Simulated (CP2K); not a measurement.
**PH3 (phosphine): PBE/TZV2P-MOLOPT-PBE-GTH (core potential)**

Aim: the vertical singlet–triplet gap of PH3 (phosphine) at PBE/TZV2P-MOLOPT-PBE-GTH (core potential), from 2 runs. 

Program for the calculation: CP2K 2026.2.

1 further run of the same task is left out (set aside as unsound or not needed).

**Measured values to compare with.**

From NIST CCCBDB, for the gas: dipole moment 0.58 D.

The runs below are set against these values where they give the same quantity.

**1. The structure to begin with**

PH3: 4 atoms, total charge 0, spin state singlet. SMILES: `P`. The shape is that of a PBE0-D4/def2-TZVP optimisation.

Bond lengths: P1–H2 1.420 Å, P1–H3 1.420 Å, P1–H4 1.420 Å. Angles: H2–P1–H3 93.1°, H2–P1–H4 93.1°, H3–P1–H4 93.1°.

**2. The energy at PBE/TZV2P-MOLOPT-PBE-GTH (core potential)**

File mol.inp:

```
&GLOBAL
 PROJECT_NAME mol
 RUN_TYPE ENERGY
 PRINT_LEVEL MEDIUM
&END GLOBAL

&FORCE_EVAL
 METHOD QUICKSTEP
 &DFT
  BASIS_SET_FILE_NAME BASIS_MOLOPT_UZH
  POTENTIAL_FILE_NAME POTENTIAL_UZH
  &QS
   METHOD GPW
   EPS_DEFAULT 1.0E-10
  &END QS
  &MGRID
   CUTOFF 400
   REL_CUTOFF 50
   NGRIDS 4
  &END MGRID
  &POISSON
   PERIODIC NONE
   POISSON_SOLVER MULTIPOLE
  &END POISSON
  &SCF
   SCF_GUESS ATOMIC
   EPS_SCF 1.0E-06
   MAX_SCF 80
   ADDED_MOS 5
   &DIAGONALIZATION
    ALGORITHM STANDARD
   &END DIAGONALIZATION
   &MIXING
    METHOD DIRECT_P_MIXING
    ALPHA 0.4
   &END MIXING
  &END SCF
  &XC
   &XC_FUNCTIONAL PBE
   &END XC_FUNCTIONAL
  &END XC
  &PRINT
   &MOMENTS
    PERIODIC F
    REFERENCE COM
    MAX_MOMENT 1
   &END MOMENTS
   &MO ON
    ENERGIES T
    OCCUPATION_NUMBERS T
    NDIGITS 6
    &EACH
     QS_SCF 0
    &END EACH
    ADD_LAST NUMERIC
   &END MO
   &HIRSHFELD OFF
   &END HIRSHFELD
  &END PRINT
 &END DFT
 &SUBSYS
  &CELL
   ABC 8.6 8.7 8.7
   PERIODIC NONE
  &END CELL
  &COORD
   UNIT bohr
   P      0.6538452    -0.6169956    -0.6289009
   H      1.1922282    -0.0642507     1.9407487
   H     -1.9001196    -1.2528884    -0.1080923
   H      0.0542351     1.9341347    -1.2035666
  &END COORD
  &TOPOLOGY
   &CENTER_COORDINATES
   &END CENTER_COORDINATES
  &END TOPOLOGY
  &KIND P
   BASIS_SET TZV2P-MOLOPT-PBE-GTH-q5
   POTENTIAL GTH-PBE-q5
  &END KIND
  &KIND H
   BASIS_SET TZV2P-MOLOPT-PBE-GTH-q1
   POTENTIAL GTH-PBE-q1
  &END KIND
 &END SUBSYS
&END FORCE_EVAL
```

The run is started by

```console
$ OMP_NUM_THREADS=1 cp2k.psmp -i mol.inp > mol.out 2>&1
```

Output:

```text
CP2K| version string:                                       CP2K version 2026.2
[...]
 GLOBAL| Method name                                                        CP2K
[...]
 GLOBAL| Run type                                                         ENERGY
[...]
 DFT| Spin restricted Kohn-Sham (RKS) calculation                            RKS
 DFT| Multiplicity                                                             1
[...]
 DFT| Charge                                                                   0
[...]
 FUNCTIONAL| PBE:
 QS| Method:                                                                 GPW
[...]
 QS| Density cutoff [a.u.]:                                                200.0
[...]
 QS| Relative density cutoff [a.u.]:                                        25.0
[...]
                             - Atoms:                                          4
[...]
                             - Spherical basis functions:                     71
[...]
 Number of electrons:                                                          8
[...]
     1 P_Mix/Diag. 0.40E+00    0.8     0.73178739        -8.1011474779 -8.10E+00
[...]
    11 DIIS/Diag.  0.38E-06    0.9     0.00000031        -8.3433834843 -1.36E-11
  *** SCF run converged in    11 steps ***
[...]
  Overlap energy of the core charge distribution:               0.00000008810838
  Self energy of the core charge distribution:                -20.61493817283689
  Core Hamiltonian energy:                                      4.98782507461169
  Hartree energy:                                               9.98045822981661
  Exchange-correlation energy:                                 -2.69672870395911
  Total energy:                                                -8.34338348425933
[...]
                     Mulliken Population Analysis
 #  Atom  Element  Kind  Atomic population                           Net charge
       1     P        1          5.006520                             -0.006520
       2     H        2          0.997859                              0.002141
       3     H        2          0.997759                              0.002241
       4     H        2          0.997862                              0.002138
 # Total charge                              8.000000                 -0.000000
[...]
  Dipole moment [Debye]
    X= -0.4004255E+00 Y=  0.3767016E+00 Z=  0.3840073E+00  Total=      0.6706015
 ENERGY| Total FORCE_EVAL ( QS ) energy [hartree]             -8.343383484259334
[...]
```

Run time: 11 s. Hardware: 1 thread of Arm Neoverse V1, shared host; peak memory 0.57 GiB.

**3. The triplet at the same level**

File molecule.xyz:

```xyz
4

P      0.346000    -0.326500    -0.332800
H      0.630900    -0.034000     1.027000
H     -1.005500    -0.663000    -0.057200
H      0.028700     1.023500    -0.636900
```

File mol.inp:

```
&GLOBAL
 PROJECT_NAME mol
 RUN_TYPE ENERGY
 PRINT_LEVEL MEDIUM
&END

&FORCE_EVAL
 METHOD QS
 &DFT
  BASIS_SET_FILE_NAME BASIS_MOLOPT_UZH
  POTENTIAL_FILE_NAME POTENTIAL_UZH
  CHARGE 0
  MULTIPLICITY 3
  UNRESTRICTED_KOHN_SHAM T
  &QS
   METHOD GPW
   EPS_DEFAULT 1.0E-10
  &END
  ! real-space grids
  &MGRID
   CUTOFF 400
   REL_CUTOFF 50
   NGRIDS 4
  &END
  &POISSON
   PERIODIC NONE
   POISSON_SOLVER MULTIPOLE
  &END
  &SCF
   SCF_GUESS ATOMIC
   EPS_SCF 1.0E-06
   MAX_SCF 50
   &OT ON
    MINIMIZER DIIS
    PRECONDITIONER FULL_ALL
   &END
   &OUTER_SCF
    EPS_SCF 1.0E-06
    MAX_SCF 8
   &END
  &END
  ! functional
  &XC
   &XC_FUNCTIONAL PBE
   &END
  &END
  &PRINT
   &MOMENTS
    PERIODIC F
    REFERENCE COM
    MAX_MOMENT 1
   &END
   &MO_CUBES
    NLUMO 1
    NHOMO -1
    WRITE_CUBE F
   &END
   &HIRSHFELD OFF
   &END
  &END
 &END
 &SUBSYS
  &CELL
   ABC [angstrom] 8.6 8.7 8.7
   PERIODIC NONE
  &END
  &TOPOLOGY
   COORD_FILE_NAME molecule.xyz
   COORD_FILE_FORMAT XYZ
   &CENTER_COORDINATES
   &END
  &END
  &KIND P
   BASIS_SET TZV2P-MOLOPT-PBE-GTH-q5
   POTENTIAL GTH-PBE-q5
  &END
  &KIND H
   BASIS_SET TZV2P-MOLOPT-PBE-GTH-q1
   POTENTIAL GTH-PBE-q1
  &END
 &END
&END
```

The run is started by

```console
$ OMP_NUM_THREADS=1 cp2k.psmp -i mol.inp -o mol.out
```

Output:

```text
CP2K| version string:                                       CP2K version 2026.2
[...]
 GLOBAL| Method name                                                        CP2K
[...]
 GLOBAL| Run type                                                         ENERGY
[...]
 DFT| Spin unrestricted (spin-polarized) Kohn-Sham calculation               UKS
 DFT| Multiplicity                                                             3
[...]
 DFT| Charge                                                                   0
[...]
 FUNCTIONAL| PBE:
 QS| Method:                                                                 GPW
[...]
 QS| Density cutoff [a.u.]:                                                200.0
[...]
 QS| Relative density cutoff [a.u.]:                                        25.0
[...]
                             - Atoms:                                          4
[...]
                             - Spherical basis functions:                     71
[...]
 Number of electrons:                                                          5
[...]
     1 OT DIIS     0.15E+00    1.4     0.07375250        -7.6200125140 -7.62E+00
[...]
    35 OT DIIS     0.15E+00    1.5     0.00000071        -8.1295467028 -4.94E-09
  *** SCF run converged in    35 steps ***
[...]
  Overlap energy of the core charge distribution:               0.00000008810837
  Self energy of the core charge distribution:                -20.61493817283689
  Core Hamiltonian energy:                                      5.16620855045971
  Hartree energy:                                              10.04007146380596
  Exchange-correlation energy:                                 -2.72088863230681
  Total energy:                                                -8.12954670276967
[...]
                     Mulliken Population Analysis
 #  Atom  Element  Kind  Atomic population (alpha,beta) Net charge  Spin moment
       1     P        1         3.208128     1.692888     0.098984     1.515239
       2     H        2         0.645003     0.411045    -0.056048     0.233958
       3     H        2         0.644819     0.410756    -0.055575     0.234063
       4     H        2         0.502050     0.485311     0.012639     0.016740
 # Total charge and spin        5.000000     3.000000    -0.000000     2.000000
[...]
  Dipole moment [Debye]
    X= -0.3529624E-01 Y=  0.4693130E-02 Z=  0.4330971E-01  Total=      0.0560676
[...]
 HOMO - LUMO gap [eV] :    3.082649
 ENERGY| Total FORCE_EVAL ( QS ) energy [hartree]             -8.129546702769666
[...]
```

It took 5.9 min on 1 thread of Arm Neoverse V1, shared host; peak memory 0.71 GiB.

**4. Results**

At PBE/TZV2P-MOLOPT-PBE-GTH (core potential):

```
                                        quantity        value
                           singlet: total energy  -8.34338 Eh
                          singlet: dipole moment       0.67 D
                            singlet: HOMO energy     -6.69 eV
                            singlet: LUMO energy     -0.03 eV
                          singlet: HOMO–LUMO gap      6.66 eV
                           triplet: total energy  -8.12955 Eh
                          triplet: dipole moment       0.06 D
     triplet: HOMO energy (highest over α and β)     -1.19 eV
                                   triplet: ⟨S²⟩        2.007
vertical energy of the triplet above the singlet     5.819 eV
```

At this shape the triplet lies 5.82 eV (561 kJ/mol) above the singlet. At PBE/TZV2P-MOLOPT-PBE-GTH: Experiment gives 0.58 D for the dipole moment (NIST CCCBDB), so the computed value is 0.09 D (16 %) too high.
